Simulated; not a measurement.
**Question.** Si2W (MoSi2 or CaC2 type, space group No. 139) is relaxed with plane-wave PAW LDA. What lattice parameters of the conventional cell result?

**Answer.** a = 3.186 Å, c = 7.772 Å.

**Question.** Give the free coordinates with the occupied sites.

**Answer.** In one choice of origin and axes:

| atom | site | symmetry | x | y | z |
|---|---|---|---|---|---|
| Si | 4e | 4mm | 0.0000 | 0.0000 | 0.3347 |
| W | 2a | 4/mmm | 0.0000 | 0.0000 | 0.0000 |

**Question.** Is it a metal or does it have a gap at this level?

**Answer.** No gap at this level.

Measured, for comparison: a (Å) 3.214 [temperature not stated; as given in Orest Pavlosiuk, Przemysław Wojciech Swatek, Jian-Ping Wang et al., Physical review. B. (2022), arXiv:2202.05362] against 3.186; c (Å) 7.831 [temperature not stated; as given in Orest Pavlosiuk, Przemysław Wojciech Swatek, Jian-Ping Wang et al., Physical review. B. (2022), arXiv:2202.05362] against 7.772. The calculation is for a static lattice.

Space group I4/mmm (MoSi2 or CaC2 type). The LDA relaxation kept the symmetry of its start. The run is not spin-polarised. Spin–orbit coupling is left out wherever it is not named.

Potentials: the earlier of the program's two PAW sets. The files were generated under PBE; for other functionals the program regenerates the frozen cores, and for LDA and PBEsol the local potential too.
